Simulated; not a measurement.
TiAl (L1₀ or tetragonal B2, P4/mmm), PBEsol (plane waves, PAW), all energies at zero smearing, with the estimated change up to a 700 eV cutoff added, with one set of potentials and settings (totals compare only within such a set). Cell of 2 atoms (1 Al, 1 Ti): -2999.268 eV.

```csv
element,reference phase,E (eV/atom)
Al,"Fm-3m, 1 atoms in the cell",-524.5507
Ti,"P6/mmm, 3 atoms in the cell",-2473.9117
```

Formation energy per atom, worked out: (-2999.268 − 1×(-524.5507) − 1×(-2473.9117))/2 = -0.403 eV/atom (-39 kJ per mol of atoms), at 0 K, without zero-point energy or fitted corrections.

Measured, for comparison: ΔH_f (eV/atom) -0.38 [temperature not stated; as given in Rajendra R. Zope, Y. Mishin, Physical review. B, Condensed matter (2003), arXiv:cond-mat/0306298] against -0.40. The calculation is for a static lattice.

Symmetry was held in the PBEsol relaxation. The run is not spin-polarised. The references are the lowest solids computed at this level, not always the standard phases.

Potentials: the later of the program's two PAW sets.
